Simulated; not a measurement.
# MgSiH2 (singlet): the correlation ladder at distance Si1–H3 = 2.408 Å, 6-31G, part 2 of 2

Gaussian basis; 6-31G, core rule «outside noble gas», up to 10 orbitals frozen. The steps go on from the part before.

### Step 8. CCSDTQ on RHF

Input file in.yaml:

```yaml
crystal:
  periodic: [false, false, false]
  atoms:
    - {symbol: Si, position_ang: [0.000000, -0.091983, 1.273730]}
    - {symbol: Mg, position_ang: [0.000000, 0.009794, -1.395222]}
    - {symbol: H, position_ang: [0.000000, 2.316005, 1.266040]}
    - {symbol: H, position_ang: [0.000000, 0.010876, -3.113837]}
basis:
  gaussian: {orbitals: 6-31G}
magnetization: {spin_polarized: false}
correlation: {method: ccsdtq, electrons: outside_noble_gas}
```

Run with:

```
dft run in.yaml --threads 1 --pin off --events-out ev --progress --plain --max-ram 2393MiB
```

Output (excerpt; [...] marks lines left out):

```text
Functional definition: HF
  name "HF"
  cite "Fock, Z. Phys. 61, 126 (1930) doi:10.1007/BF01340294"
  parent pbe
[...]
610 factors; integrals over basis functions are off by at most 1.7e-7 eV
[...]
mean field -13319.65132227 eV, -489.4881577095 hartree, gradient 9.4e-6 eV, S^2 0.000000; 2 other end points of the search recorded, 0 dependent functions left out; unrestricted orbitals would lower it
determinant -13319.65132227 eV, -489.4881577095 hartree, with singles and doubles -13322.47092299 eV, -489.5917761247 hartree
determinant -13316.94498349 eV, -489.3887015937 hartree, with singles and doubles -13319.82406955 eV, -489.4945060549 hartree
10 core orbitals not correlated: weight in the atoms' cores, before any rotation towards them, 1.000 or more for the frozen orbitals, at most 0.000 for the correlated occupied ones
reference -13319.65132227 eV, -489.4881577095 hartree; 4, 4 occupied and 16, 16 virtual orbitals, 610 factors
second order -1.84223200 eV of doubles, -0.00000000 eV of singles
cycle   1  -2.37139837 eV  change   -5.3e-1 eV  update   1.0e-1
[...]
cycle  22  -2.91642714 eV  change   -7.1e-8 eV  update   6.8e-7
Total energy: -13322.56774941 eV, -489.5953344299 hartree
```

It took 10 s on 1 thread of Arm Neoverse V1, shared host.

From the report: correlation -2.9164 eV; T1 0.032; largest double amplitude 0.14.

### Step 9. CASSCF and MRCISD+Q, 2 electrons in 2 orbitals

Changes to in.yaml since step 8:

```diff
@@ -9,3 +9,2 @@
   gaussian: {orbitals: 6-31G}
-magnetization: {spin_polarized: false}
-correlation: {method: ccsdtq, electrons: outside_noble_gas}
+correlation: {method: fic_mrcisd_q, electrons: outside_noble_gas, active_space: {window: {electrons: 2, orbitals: 2}}}
```

Same command.

Output (excerpt; [...] marks lines left out):

```text
Functional definition: HF
  name "HF"
  cite "Fock, Z. Phys. 61, 126 (1930) doi:10.1007/BF01340294"
  parent pbe
[...]
336 factors; integrals over basis functions are off by at most 1.7e-4 eV
[...]
mean field -13319.65119634 eV, -489.4881530818 hartree, gradient 9.4e-6 eV, S^2 0.000000; 2 other end points of the search recorded, 0 dependent functions left out; unrestricted orbitals would lower it
reference -13319.65119634 eV, -489.4881530818 hartree; 14, 14 occupied and 16, 16 virtual orbitals, 336 factors
state -13320.69317994 eV, -489.5264452727 hartree
contracted CI cycle   1: correlation 0.00000000 eV, 0.0000000000 hartree, residual 7.19e0 eV
contracted CI cycle   2: correlation -1.64425265 eV, -0.0604251703 hartree, residual 1.50e0 eV
contracted CI cycle   3: correlation -1.72981857 eV, -0.0635696601 hartree, residual 5.68e-1 eV
contracted CI cycle   4: correlation -1.74056881 eV, -0.0639647238 hartree, residual 2.21e-1 eV
[...]
contracted CI cycle   9: correlation -2.30812467 eV, -0.0848220171 hartree, residual 1.25e-2 eV
contracted CI cycle  10: correlation -2.30813127 eV, -0.0848222598 hartree, residual 6.14e-3 eV
contracted CI cycle  11: correlation -2.30813303 eV, -0.0848223242 hartree, residual 3.25e-3 eV
contracted CI cycle  12: correlation -2.30813348 eV, -0.0848223409 hartree, residual 1.58e-3 eV
contracted CI cycle  13: correlation -2.30813358 eV, -0.0848223447 hartree, residual 7.57e-4 eV
state -13320.00017097 eV, -489.5009776627 hartree; corrected -13322.61390285 eV, -489.5970305377 hartree
state -13320.00017097 eV, -489.5009776627 hartree; corrected -13322.61390285 eV, -489.5970305377 hartree
the orbitals are reached from a further start. From the first start the search ends at -13320.69317132 eV, -489.5264449558 hartree
WARN: the results are in doubt because another end's mean lies 0.693 eV lower, and its corrected mean 0.039 eV higher
Total energy: -13322.61390285 eV, -489.5970305377 hartree
In doubt: another end's mean lies 0.693 eV lower, and its corrected mean 0.039 eV higher
```

It took 0.84 s on 1 thread of Arm Neoverse V1, shared host.

From the report: 2 determinants; active occupations 1.96, 0.04. The program marks this result as in doubt; its last lines say why.

### Step 10. CASSCF and NEVPT2, 2 electrons in 2 orbitals

Changes to in.yaml since step 9:

```diff
@@ -9,2 +9,2 @@
   gaussian: {orbitals: 6-31G}
-correlation: {method: fic_mrcisd_q, electrons: outside_noble_gas, active_space: {window: {electrons: 2, orbitals: 2}}}
+correlation: {method: sc_nevpt2, electrons: outside_noble_gas, active_space: {window: {electrons: 2, orbitals: 2}}}
```

Same command.

Output (excerpt; [...] marks lines left out):

```text
Functional definition: HF
  name "HF"
  cite "Fock, Z. Phys. 61, 126 (1930) doi:10.1007/BF01340294"
  parent pbe
[...]
336 factors; integrals over basis functions are off by at most 1.7e-4 eV
[...]
mean field -13319.65119634 eV, -489.4881530818 hartree, gradient 9.4e-6 eV, S^2 0.000000; 2 other end points of the search recorded, 0 dependent functions left out; unrestricted orbitals would lower it
reference -13319.65119634 eV, -489.4881530818 hartree; 14, 14 occupied and 16, 16 virtual orbitals, 336 factors
state -13320.69317994 eV, -489.5264452727 hartree
state -13320.69317994 eV, -489.5264452727 hartree; corrected -13321.93844903 eV, -489.5722080677 hartree
state -13320.00017097 eV, -489.5009776627 hartree
state -13320.00017097 eV, -489.5009776627 hartree; corrected -13321.56592245 eV, -489.5585179683 hartree
state -13320.69317994 eV, -489.5264452727 hartree; corrected -13321.93844903 eV, -489.5722080677 hartree
Total energy: -13321.93844903 eV, -489.5722080677 hartree
```

Wall time 0.54 s (1 thread of Arm Neoverse V1, shared host).

From the report: 4 determinants; active occupations 1.82, 0.18.

### Step 11. Full CI

Changes to in.yaml since step 10:

```diff
@@ -9,2 +9,2 @@
   gaussian: {orbitals: 6-31G}
-correlation: {method: sc_nevpt2, electrons: outside_noble_gas, active_space: {window: {electrons: 2, orbitals: 2}}}
+correlation: {method: fci, electrons: outside_noble_gas}
```

Launched as before.

Output:

```text
Functional definition: HF
  name "HF"
  cite "Fock, Z. Phys. 61, 126 (1930) doi:10.1007/BF01340294"
  parent pbe
  exchange = exact_x
  correlation = 0
610 factors; integrals over basis functions are off by at most 1.7e-7 eV
mean field evaluation 1: about -13318.5216 eV, gradient 1.1e1 eV
mean field evaluation 2: about -13318.5540 eV, gradient 1.1e1 eV
mean field evaluation 4: about -13319.6293 eV, gradient 1.2e0 eV
mean field evaluation 8: about -13319.6513 eV, gradient 3.2e-3 eV
mean field evaluation 16: about -13316.9450 eV, gradient 2.3e-4 eV
mean field -13319.65132227 eV, -489.4881577095 hartree, gradient 9.4e-6 eV, S^2 0.000000; 2 other end points of the search recorded, 0 dependent functions left out; unrestricted orbitals would lower it
10 core orbitals not correlated: weight in the atoms' cores, before any rotation towards them, 1.000 or more for the frozen orbitals, at most 0.000 for the correlated occupied ones
reference -13319.65132227 eV, -489.4881577095 hartree; 4, 4 occupied and 16, 16 virtual orbitals, 610 factors
state -13322.56819676 eV, -489.5953508700 hartree
Total energy: -13322.56819676 eV, -489.5953508700 hartree
```

Wall time 83 s (1 thread of Arm Neoverse V1, shared host); peak memory 1.1 GiB.

From the report: 11,765,097 determinants, symmetry A'.

### Step 12. How many determinants matter

Natural occupations of the FCI state about the gap (report; correlated orbitals 1 to 10): 1.960, 1.953, 1.915, 1.822, 0.173, 0.055, 0.055, 0.019, 0.013, 0.010. The count of effectively unpaired electrons, Σ n²(2 − n)², is 0.27; a single determinant of this spin has 0.

### Step 13. Misses and costs

The yardstick is full CI for this spin, exact in this basis with these frozen cores. Rows without a time are mean-field rows or come out of runs for another level: lower rungs of the coupled-cluster runs, CASSCF and MRCISD of the multireference runs, or the Hartree-Fock search.

Differences are taken before rounding.

```csv
method,energy from the lowest RHF (kJ/mol),from FCI (kJ/mol),time
RHF,0.0,+281.4,
UHF,-43.9,+237.6,
RMP2,-177.7,+103.7,
UMP2,-164.1,+117.3,
CISD,-249.6,+31.8,0.51 s
RCCSD,-272.0,+9.4,
UCCSD,-271.4,+10.0,
RCCSD(T),-278.5,+2.9,0.48 s
UCCSD(T),-277.4,+4.0,5.5 s
BCCD(T),-278.4,+3.0,0.54 s
RCCSDT,-280.6,+0.8,
RCCSDT(Q),-281.2,+0.2,1.1 s
RCCSDTQ,-281.4,0.0,10 s
CASSCF pair,-100.5,+180.9,
NEVPT2 pair,-220.7,+60.8,0.54 s
FCI,-281.4,0,83 s
```

Among the levels timed on like hardware and quicker than the yardstick, those that no quicker one beats, quickest first: RCCSD(T) (0.48 s, +2.9 kJ/mol); RCCSDT(Q) (1.1 s, +0.2 kJ/mol); RCCSDTQ (10 s, 0.0 kJ/mol). 

Not comparable, so not listed: CASSCF and MRCISD+Q, 2 electrons in 2 orbitals (they don't share determinant, frozen orbitals or solution with the rows shown, or repeat one).

### Step 14. Outcome

What follows sums up all 2 parts.

```
                         quantity                                                    value
          FCI from the RHF energy                                               -2.9170 eV
                    RMP2 from FCI                                            +103.7 kJ/mol
                    UMP2 from FCI                                            +117.3 kJ/mol
                   RCCSD from FCI                                              +9.4 kJ/mol
                RCCSD(T) from FCI                                              +2.9 kJ/mol
                UCCSD(T) from FCI                                              +4.0 kJ/mol
               RCCSDT(Q) from FCI                                              +0.2 kJ/mol
             NEVPT2 pair from FCI                                             +60.8 kJ/mol
levels within 1 kcal/mol (43 meV)  RCCSD(T), UCCSD(T), BCCD(T), RCCSDT, RCCSDT(Q), RCCSDTQ
                    T1 diagnostic                                                    0.031
   effectively unpaired electrons                                                     0.27
```

In words: RCCSD(T) lands +2.9 kJ/mol from the yardstick (1.0 % of the correlation energy). The occupations show static correlation (0.27 effectively unpaired electrons where one determinant has 0). These misses are within one basis, not against nature.
